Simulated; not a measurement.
# C₂HClF₂O: one molecule under many settings

How do the results and run time of C₂HClF₂O respond when the settings are drawn wide?

The runs use an electronic-structure code, Gaussian basis; the settings change from run to run.

## 1. The molecule

The structure was relaxed beforehand with PBE0-D4 in a triple-zeta def2 set.

SMILES `O=CC(F)(F)Cl`, 7 atoms, charge 0, spin multiplicity 1.

Atoms are counted from 1 here; the program's logs count them from 0.

Bond lengths: O1–C2 1.189 Å, C2–C3 1.535 Å, C2–H7 1.106 Å, C3–F4 1.322 Å, C3–F5 1.340 Å, C3–Cl6 1.771 Å. Angles: O1–C2–C3 122.6°, O1–C2–H7 124.4°, C3–C2–H7 113.0°, C2–C3–F4 112.2°, C2–C3–F5 109.3°, C2–C3–Cl6 107.3°, F4–C3–F5 108.7°, F4–C3–Cl6 110.2°, F5–C3–Cl6 109.1°.

## 2. PBE-QIDH/def2-SVPD

This run has atoms shaken by 0.15 Å, density fitting with cc-pVTZ-jkfit.

in.yaml reads:

```yaml
crystal:
  periodic: [false, false, false]
  atoms:
    - {symbol: O, position_ang: [0.402387, -2.061938, 0.626275]}
    - {symbol: C, position_ang: [0.687693, -0.555525, 0.144761]}
    - {symbol: C, position_ang: [-0.489900, 0.399583, -0.271384]}
    - {symbol: F, position_ang: [-1.497279, -0.243997, -0.629775]}
    - {symbol: F, position_ang: [0.117635, 0.947520, -1.272140]}
    - {symbol: Cl, position_ang: [-0.691035, 1.805434, 1.166747]}
    - {symbol: H, position_ang: [1.535133, -0.118311, 0.483199]}
basis:
  gaussian: {orbitals: def2-SVPD, fitting: {mean_field: cc-pVTZ-jkfit}}
hamiltonian: {xc: {name: PBE-QIDH}}
```

Run with:

```console
> dft run in.yaml --threads 4 --pin off --events-out ev --progress --plain --max-ram 10444MiB
```

The program printed:

```text
Functional definition: PBE-QIDH
  name "PBE-QIDH"
  cite "Brémond, Sancho-García, Pérez-Jiménez & Adamo, J. Chem. Phys. 141, 031101 (2014) doi:10.1063/1.4890314"
  cite "Perdew, Burke & Ernzerhof, Phys. Rev. Lett. 77, 3865 (1996) doi:10.1103/PhysRevLett.77.3865"
  parameter a = 3^(-1/3)
  parameter c = 1/3
  exchange = (1 - a)*pbe_x + a*exact_x
  correlation = (1 - c)*pbe_c + c*(mp2_os + mp2_ss)
546 factors; integrals over basis functions are off by at most 2.9e-1 eV
mean field evaluation 1: about -22038.8786 eV, gradient 6.0e1 eV
mean field evaluation 2: about -22038.8794 eV, gradient 6.0e1 eV
mean field evaluation 4: about -22046.4479 eV, gradient 1.4e1 eV
mean field evaluation 8: about -22046.9167 eV, gradient 2.2e-1 eV
mean field evaluation 16: about -22046.9174 eV, gradient 2.2e-3 eV
mean field -22046.91735694 eV, -810.2092689303 hartree, gradient 5.7e-6 eV, S^2 0.000000; 0 other end points of the search recorded, 0 dependent functions left out; unrestricted orbitals would lower it
10 core orbitals not correlated: weight in the atoms' cores, before any rotation towards them, 1.000 or more for the frozen orbitals, at most 0.000 for the correlated occupied ones
reference -22046.91737320 eV, -810.2092695279 hartree; 18, 18 occupied and 116, 116 virtual orbitals, 546 factors
second order -32.67930573 eV of doubles, -0.00000000 eV of singles
Total energy: -22057.81047511 eV, -810.6095836395 hartree
```

It took 4.4 s on 4 threads of Intel Xeon at 2.50GHz, shared host.

## 3. PBE-QIDH/6-31++G**

in.yaml reads:

```yaml
crystal:
  periodic: [false, false, false]
  atoms:
    - {symbol: O, position_ang: [0.255196, -1.825952, 0.434386]}
    - {symbol: C, position_ang: [0.588309, -0.700454, 0.245779]}
    - {symbol: C, position_ang: [-0.382708, 0.374517, -0.262399]}
    - {symbol: F, position_ang: [-1.531244, -0.140799, -0.665176]}
    - {symbol: F, position_ang: [0.177532, 1.027794, -1.289023]}
    - {symbol: Cl, position_ang: [-0.655258, 1.509619, 1.069166]}
    - {symbol: H, position_ang: [1.609473, -0.312725, 0.421567]}
basis:
  gaussian: {orbitals: "6-31++G**"}
hamiltonian: {xc: {name: PBE-QIDH}}
output: {forces: true}
```

Same command.

The program printed, shortened:

```text
Functional definition: PBE-QIDH
  name "PBE-QIDH"
  cite "Brémond, Sancho-García, Pérez-Jiménez & Adamo, J. Chem. Phys. 141, 031101 (2014) doi:10.1063/1.4890314"
  cite "Perdew, Burke & Ernzerhof, Phys. Rev. Lett. 77, 3865 (1996) doi:10.1103/PhysRevLett.77.3865"
[...]
1059 factors; integrals over basis functions are off by at most 7.7e-4 eV
[...]
mean field -22062.97507396 eV, -810.7993791464 hartree, gradient 5.0e-6 eV, S^2 0.000000; 0 other end points of the search recorded, 0 dependent functions left out
10 core orbitals not correlated: weight in the atoms' cores, before any rotation towards them, 1.000 or more for the frozen orbitals, at most 0.000 for the correlated occupied ones
reference -22062.97509572 eV, -810.7993799461 hartree; 18, 18 occupied and 96, 96 virtual orbitals, 1059 factors
second order -28.43473558 eV of doubles, -0.00000000 eV of singles
[...]
Total energy: -22072.45334091 eV, -811.1476990323 hartree
Atom 0 at     0.255196    -1.825952     0.434386 Å, force    -0.249248    -0.754712     0.129172 eV/Å
Atom 1 at     0.588309    -0.700454     0.245779 Å, force     0.366849     0.915903    -0.262479 eV/Å
Atom 2 at    -0.382708     0.374517    -0.262399 Å, force     0.170006     0.080453     0.540977 eV/Å
Atom 3 at    -1.531244    -0.140799    -0.665176 Å, force    -0.127665    -0.083583    -0.051773 eV/Å
Atom 4 at     0.177532     1.027794    -1.289023 Å, force     0.062129     0.041736    -0.090642 eV/Å
Atom 5 at    -0.655258     1.509619     1.069166 Å, force    -0.012100    -0.115589    -0.235301 eV/Å
Atom 6 at     1.609473    -0.312725     0.421567 Å, force    -0.209970    -0.084208    -0.029954 eV/Å
Dipole moment:     0.302076     0.237432     0.075066 e Å
```

It took 12 s on 4 threads of Intel Xeon at 2.50GHz, shared host; peak memory 0.33 GiB.

Largest force 1.021 eV/Å, dipole 1.88 D.

## 4. wB97X-V/cc-pVTZ

This run has unrestricted orbitals, a grid of angular degree 47.

in.yaml, as its differences from that of step 3:

```diff
@@ -11,4 +11,4 @@
 basis:
-  gaussian: {orbitals: "6-31++G**"}
-hamiltonian: {xc: {name: PBE-QIDH}}
-output: {forces: true}
+  gaussian: {orbitals: cc-pVTZ, final_grid: {core_spheres: 20, valence_spheres: 16, degree: 47}}
+magnetization: {spin_polarized: true, initial_magnetization: 0}
+hamiltonian: {xc: {name: wB97X-V}}
```

Launched as before.

The program printed, shortened:

```text
Functional definition: wB97X-V
  name "wB97X-V"
  cite "Mardirossian & Head-Gordon, Phys. Chem. Chem. Phys. 16, 9904 (2014) doi:10.1039/C3CP54374A"
  cite "Becke, J. Chem. Phys. 107, 8554 (1997) doi:10.1063/1.475007"
  cite "Vydrov & Van Voorhis, J. Chem. Phys. 133, 244103 (2010) doi:10.1063/1.3521275"
[...]
      + integral(e_c_pw_opposite_spin*poly(b97_u_opposite, cos0, cos1)) + vv10(b, c)
1135 factors; their error is unknown
219 factors; integrals over basis functions are off by at most 2.6e-5 eV
[...]
mean field -22092.11672155 eV, -811.8703149423 hartree, gradient 2.5e-5 eV, S^2 0.000000; 0 other end points of the search recorded, 0 dependent functions left out
reference -22092.11672030 eV, -811.8703148966 hartree; 28, 28 occupied and 170, 170 virtual orbitals, 1135 factors
Total energy: -22092.11672030 eV, -811.8703148966 hartree
```

Wall time 16 s (4 threads of Intel Xeon at 2.50GHz, shared host); peak memory 0.74 GiB.

⟨S²⟩ 0.000.

## 5. r2SCAN/def2-mTZVP

in.yaml, as its differences from that of step 4:

```diff
@@ -11,4 +11,4 @@
 basis:
-  gaussian: {orbitals: cc-pVTZ, final_grid: {core_spheres: 20, valence_spheres: 16, degree: 47}}
-magnetization: {spin_polarized: true, initial_magnetization: 0}
-hamiltonian: {xc: {name: wB97X-V}}
+  gaussian: {orbitals: def2-mTZVP}
+hamiltonian: {xc: {name: r2SCAN}}
+output: {forces: true}
```

Launched as before.

The program printed, shortened:

```text
Functional definition: r2SCAN
  name "r2SCAN"
  cite "Furness, Kaplan, Ning, Perdew & Sun, J. Phys. Chem. Lett. 11, 8208 (2020) doi:10.1021/acs.jpclett.0c02405"
  cite "Furness, Kaplan, Ning, Perdew & Sun, J. Phys. Chem. Lett. 11, 9248 (2020) doi:10.1021/acs.jpclett.0c03077"
  parent r2scan
[...]
1079 factors; their error is unknown
[...]
mean field -22091.68647496 eV, -811.8545036717 hartree, gradient 1.1e-5 eV, S^2 0.000000; 0 other end points of the search recorded, 0 dependent functions left out
[...]
reference -22091.68648251 eV, -811.8545039492 hartree; 28, 28 occupied and 97, 97 virtual orbitals, 1079 factors
Total energy: -22091.68648251 eV, -811.8545039492 hartree
Atom 0 at     0.255196    -1.825952     0.434386 Å, force    -0.256209    -0.833403     0.135012 eV/Å
Atom 1 at     0.588309    -0.700454     0.245779 Å, force     0.278812     0.626485    -0.091846 eV/Å
Atom 2 at    -0.382708     0.374517    -0.262399 Å, force     0.253322    -0.352793     0.049476 eV/Å
Atom 3 at    -1.531244    -0.140799    -0.665176 Å, force    -0.506169    -0.243420    -0.186676 eV/Å
Atom 4 at     0.177532     1.027794    -1.289023 Å, force     0.250790     0.280548    -0.474979 eV/Å
Atom 5 at    -0.655258     1.509619     1.069166 Å, force    -0.113946     0.467746     0.555073 eV/Å
Atom 6 at     1.609473    -0.312725     0.421567 Å, force     0.093400     0.054837     0.013939 eV/Å
Dipole moment:     0.267573     0.223237     0.046388 e Å
```

Wall time 4.9 s (4 threads of Intel Xeon at 2.50GHz, shared host).

Largest force 0.882 eV/Å, dipole 1.69 D.

## 6. wB97M-V/aug-cc-pVTZ

Set apart from the defaults: charge -1, multiplicity 2.

in.yaml, as its differences from that of step 5:

```diff
@@ -11,4 +11,6 @@
 basis:
-  gaussian: {orbitals: def2-mTZVP}
-hamiltonian: {xc: {name: r2SCAN}}
+  gaussian: {orbitals: aug-cc-pVTZ}
+total_charge: -1
+magnetization: {spin_polarized: true, initial_magnetization: 1}
+hamiltonian: {xc: {name: wB97M-V}}
 output: {forces: true}
```

Launched as before.

The program printed, shortened:

```text
Functional definition: wB97M-V
  name "wB97M-V"
  cite "Mardirossian & Head-Gordon, J. Chem. Phys. 144, 214110 (2016) doi:10.1063/1.4952647"
  cite "Becke, J. Chem. Phys. 107, 8554 (1997) doi:10.1063/1.475007"
  cite "Vydrov & Van Voorhis, J. Chem. Phys. 133, 244103 (2010) doi:10.1063/1.3521275"
  # Of w^i u^j: cxij and so on, Table III.
[...]
  gx(w, u) = 1 - cx + cx01*u + cx10*w
  gss(w, u) = css00 + css04*u^4 + css10*w + css20*w^2 + css43*w^4*u^3
  gos(w, u) = cos00 + cos10*w + (cos20 + cos21*u)*w^2 + (cos60 + cos61*u)*w^6
[...]
      + integral(e_c_pw_mod_opposite_spin*gos(b97_w_opposite, b97_u_opposite)) + vv10(b, c)
1442 factors; their error is unknown
362 factors; integrals over basis functions are off by at most 2.3e-5 eV
[...]
mean field -22094.11861502 eV, -811.9438831706 hartree, gradient 1.7e-5 eV, S^2 0.753136; 6 other end points of the search recorded, 0 dependent functions left out
[...]
reference -22094.11867047 eV, -811.9438852082 hartree; 29, 28 occupied and 274, 275 virtual orbitals, 1442 factors
Total energy: -22094.11867047 eV, -811.9438852082 hartree
Atom 0 at     0.255196    -1.825952     0.434386 Å, force    -1.848505    -6.003851     1.340972 eV/Å
Atom 1 at     0.588309    -0.700454     0.245779 Å, force     1.072118     5.748632    -2.047219 eV/Å
Atom 2 at    -0.382708     0.374517    -0.262399 Å, force     3.034520    -3.570425     0.744783 eV/Å
Atom 3 at    -1.531244    -0.140799    -0.665176 Å, force    -1.190500     0.033324    -0.278364 eV/Å
Atom 4 at     0.177532     1.027794    -1.289023 Å, force    -0.075806     1.552477    -0.885584 eV/Å
Atom 5 at    -0.655258     1.509619     1.069166 Å, force    -0.888363     1.988772     1.047655 eV/Å
Atom 6 at     1.609473    -0.312725     0.421567 Å, force    -0.103464     0.251072     0.077757 eV/Å
Dipole moment:    -0.341791     0.793293    -0.065127 e Å
```

Run time: 2.5 min. Hardware: 4 threads of Intel Xeon at 2.50GHz, shared host; peak memory 2.2 GiB.

Largest force 6.424 eV/Å, ⟨S²⟩ 0.753.

## 7. wPBEh/aug-pcseg-2

This run has charge -1, multiplicity 2, atoms shaken by 0.15 Å, finite nuclei, high accuracy, the search for lower states set to off.

in.yaml reads:

```yaml
crystal:
  periodic: [false, false, false]
  atoms:
    - {symbol: O, position_ang: [0.522744, -1.784800, 0.681609]}
    - {symbol: C, position_ang: [0.764960, -1.161811, 0.208936]}
    - {symbol: C, position_ang: [-0.126665, 0.498368, -0.289640]}
    - {symbol: F, position_ang: [-1.671516, -0.156597, -0.630358]}
    - {symbol: F, position_ang: [0.254392, 0.917691, -1.185306]}
    - {symbol: Cl, position_ang: [-0.988237, 1.434480, 1.088295]}
    - {symbol: H, position_ang: [1.612321, -0.388217, 0.633918]}
basis:
  gaussian: {orbitals: aug-pcseg-2, nuclear_model: gaussian}
total_charge: -1
magnetization: {spin_polarized: true, initial_magnetization: 1}
hamiltonian: {xc: {name: wPBEh}}
accuracy: high
scf: {lower_state_search: off}
```

Launched as before.

The program printed, shortened:

```text
Functional definition: wPBEh
  name "wPBEh"
  cite "Heyd, Scuseria & Ernzerhof, J. Chem. Phys. 118, 8207 (2003) doi:10.1063/1.1564060"
  cite "Krukau, Vydrov, Izmaylov & Scuseria, J. Chem. Phys. 125, 224106 (2006) doi:10.1063/1.2404663"
  cite "Heyd & Scuseria, J. Chem. Phys. 120, 7274 (2004) doi:10.1063/1.1668634"
  cite "Ernzerhof & Perdew, J. Chem. Phys. 109, 3313 (1998) doi:10.1063/1.476928"
  cite "Perdew, Burke & Ernzerhof, Phys. Rev. Lett. 77, 3865 (1996) doi:10.1103/PhysRevLett.77.3865"
  parent pbe
[...]
4726 factors; integrals over basis functions are off by at most 3.6e-9 eV
173 factors; integrals over basis functions are off by at most 1.7e-9 eV
[...]
mean field -22064.81628102 eV, -810.8670422577 hartree, gradient 8.5e-8 eV, S^2 0.764559; 0 other end points of the search recorded, 0 dependent functions left out
reference -22064.81628567 eV, -810.8670424288 hartree; 29, 28 occupied and 274, 275 virtual orbitals, 4726 factors
Total energy: -22064.81628567 eV, -810.8670424288 hartree
Checks for a lower state left out: stability, starts, cluster_reference, orbital_swaps, neighbouring_geometries, increment
```

Run time: 72 s. Hardware: 4 threads of Intel Xeon at 2.50GHz, shared host; peak memory 3 GiB.

⟨S²⟩ 0.765.

## 8. r2SCAN50/def2-SVP

This run has multiplicity 3, density fitting with cc-pVTZ-jkfit, D3(BJ) dispersion.

in.yaml reads:

```yaml
crystal:
  periodic: [false, false, false]
  atoms:
    - {symbol: O, position_ang: [0.255196, -1.825952, 0.434386]}
    - {symbol: C, position_ang: [0.588309, -0.700454, 0.245779]}
    - {symbol: C, position_ang: [-0.382708, 0.374517, -0.262399]}
    - {symbol: F, position_ang: [-1.531244, -0.140799, -0.665176]}
    - {symbol: F, position_ang: [0.177532, 1.027794, -1.289023]}
    - {symbol: Cl, position_ang: [-0.655258, 1.509619, 1.069166]}
    - {symbol: H, position_ang: [1.609473, -0.312725, 0.421567]}
basis:
  gaussian: {orbitals: def2-SVP, fitting: {mean_field: cc-pVTZ-jkfit}}
magnetization: {spin_polarized: true, initial_magnetization: 2}
hamiltonian: {xc: {name: r2SCAN50}, dispersion: d3bj}
```

Same command.

The program printed, shortened:

```text
Warning: the engine holds no damping parameters fitted to this dispersion correction and functional, so the run takes those fitted to r2scan50 beside the three-body term, which d3bj leaves out (hamiltonian.dispersion, under Limitations)
Functional definition: r2SCAN50
  name "r2SCAN50"
  cite "Bursch, Neugebauer, Ehlert & Grimme, J. Chem. Phys. 156, 134105 (2022) doi:10.1063/5.0086040"
  cite "Furness, Kaplan, Ning, Perdew & Sun, J. Phys. Chem. Lett. 11, 8208 (2020) doi:10.1021/acs.jpclett.0c02405"
  cite "Furness, Kaplan, Ning, Perdew & Sun, J. Phys. Chem. Lett. 11, 9248 (2020) doi:10.1021/acs.jpclett.0c03077"
  parent r2scan
[...]
546 factors; integrals over basis functions are off by at most 1.5e-1 eV
[...]
mean field -22070.20598840 eV, -811.0651103506 hartree, gradient 5.4e-5 eV, S^2 2.012580; 0 other end points of the search recorded, 0 dependent functions left out
reference -22070.20599129 eV, -811.0651104571 hartree; 29, 27 occupied and 64, 66 virtual orbitals, 546 factors
Total energy: -22070.25358095 eV, -811.0668593446 hartree
```

Run time: 6.5 s. Hardware: 4 threads of Intel Xeon at 2.50GHz, shared host; peak memory 0.26 GiB.

⟨S²⟩ 2.013.

## 9. r2SCAN0/cc-pVDZ

This run has a grid of angular degree 23.

in.yaml, as its differences from that of step 8:

```diff
@@ -11,4 +11,3 @@
 basis:
-  gaussian: {orbitals: def2-SVP, fitting: {mean_field: cc-pVTZ-jkfit}}
-magnetization: {spin_polarized: true, initial_magnetization: 2}
-hamiltonian: {xc: {name: r2SCAN50}, dispersion: d3bj}
+  gaussian: {orbitals: cc-pVDZ, final_grid: {core_spheres: 8, valence_spheres: 7, degree: 23}}
+hamiltonian: {xc: {name: r2SCAN0}}
```

Launched as before.

The program printed, shortened:

```text
Functional definition: r2SCAN0
  name "r2SCAN0"
  cite "Bursch, Neugebauer, Ehlert & Grimme, J. Chem. Phys. 156, 134105 (2022) doi:10.1063/5.0086040"
  cite "Furness, Kaplan, Ning, Perdew & Sun, J. Phys. Chem. Lett. 11, 8208 (2020) doi:10.1021/acs.jpclett.0c02405"
  cite "Furness, Kaplan, Ning, Perdew & Sun, J. Phys. Chem. Lett. 11, 9248 (2020) doi:10.1021/acs.jpclett.0c03077"
  parent r2scan
[...]
885 factors; integrals over basis functions are off by at most 9.4e-4 eV
[...]
mean field -22086.91566026 eV, -811.6791794654 hartree, gradient 3.4e-5 eV, S^2 0.000000; 0 other end points of the search recorded, 0 dependent functions left out
reference -22086.91566417 eV, -811.6791796091 hartree; 28, 28 occupied and 65, 65 virtual orbitals, 885 factors
Total energy: -22086.91566417 eV, -811.6791796091 hartree
```

Run time: 4.1 s. Hardware: 4 threads of Intel Xeon at 2.50GHz, shared host.

## 10. wB97X-V/cc-pVTZ-DK

This run has charge -1, multiplicity 2, coordinates scaled by 0.96, the search for lower states set to full.

in.yaml reads:

```yaml
crystal:
  periodic: [false, false, false]
  atoms:
    - {symbol: O, position_ang: [0.244988, -1.752914, 0.417011]}
    - {symbol: C, position_ang: [0.564777, -0.672436, 0.235948]}
    - {symbol: C, position_ang: [-0.367400, 0.359536, -0.251903]}
    - {symbol: F, position_ang: [-1.469994, -0.135167, -0.638569]}
    - {symbol: F, position_ang: [0.170431, 0.986683, -1.237463]}
    - {symbol: Cl, position_ang: [-0.629048, 1.449234, 1.026399]}
    - {symbol: H, position_ang: [1.545094, -0.300216, 0.404705]}
basis:
  gaussian: {orbitals: cc-pVTZ-DK}
total_charge: -1
magnetization: {spin_polarized: true, initial_magnetization: 1}
hamiltonian: {xc: {name: wB97X-V}}
scf: {lower_state_search: full}
```

Same command.

The program printed, shortened:

```text
Functional definition: wB97X-V
  name "wB97X-V"
  cite "Mardirossian & Head-Gordon, Phys. Chem. Chem. Phys. 16, 9904 (2014) doi:10.1039/C3CP54374A"
  cite "Becke, J. Chem. Phys. 107, 8554 (1997) doi:10.1063/1.475007"
  cite "Vydrov & Van Voorhis, J. Chem. Phys. 133, 244103 (2010) doi:10.1063/1.3521275"
[...]
      + integral(e_c_pw_opposite_spin*poly(b97_u_opposite, cos0, cos1)) + vv10(b, c)
1139 factors; their error is unknown
219 factors; integrals over basis functions are off by at most 2.2e-5 eV
[...]
mean field -22136.20465087 eV, -813.4905164612 hartree, gradient 6.7e-5 eV, S^2 0.753544; 6 other end points of the search recorded, 0 dependent functions left out
reference -22136.20464971 eV, -813.4905164185 hartree; 29, 28 occupied and 169, 170 virtual orbitals, 1139 factors
Total energy: -22136.20464971 eV, -813.4905164185 hartree
Relativity: scalar
```

It took 90 s on 4 threads of Intel Xeon at 2.50GHz, shared host; peak memory 1.1 GiB.

⟨S²⟩ 0.754.

## 11. All runs side by side

```csv
level,charge,multiplicity,geometry,functions,energy (eV),time
PBE-QIDH/def2-SVPD,0,1,shaken,144,-22057.810,4.4 s
PBE-QIDH/6-31++G**,0,1,relaxed,124,-22072.453,12 s
wB97X-V/cc-pVTZ,0,1,relaxed,198,-22092.117,16 s
r2SCAN/def2-mTZVP,0,1,relaxed,125,-22091.686,4.9 s
wB97M-V/aug-cc-pVTZ,-1,2,relaxed,303,-22094.119,2.5 min
wPBEh/aug-pcseg-2,-1,2,shaken,303,-22064.816,72 s
r2SCAN50/def2-SVP,0,3,relaxed,93,-22070.254,6.5 s
r2SCAN0/cc-pVDZ,0,1,relaxed,93,-22086.916,4.1 s
wB97X-V/cc-pVTZ-DK,-1,2,scaled,198,-22136.205,90 s
```

## 12. What came out

| quantity | value |
| --- | --- |
| runs | 9 |
| quickest | r2SCAN0/cc-pVDZ, 4.1 s |
| slowest | wB97M-V/aug-cc-pVTZ, 2.5 min |
| spread of total energies, same state and geometry | 19.7 eV |
| dipole, same state and geometry | 1.69 to 1.88 D |

In words: wB97M-V/aug-cc-pVTZ took 36 times as long as r2SCAN0/cc-pVDZ. The jobs differ in tasks and options as well as level. The totals spread over 20 eV; they can't be compared across methods or bases. At the PBE0-D4/def2-TZVP geometry and in the same state, runs without warnings or point charges leave forces up to 1.02 eV/Å (PBE-QIDH/6-31++G**).
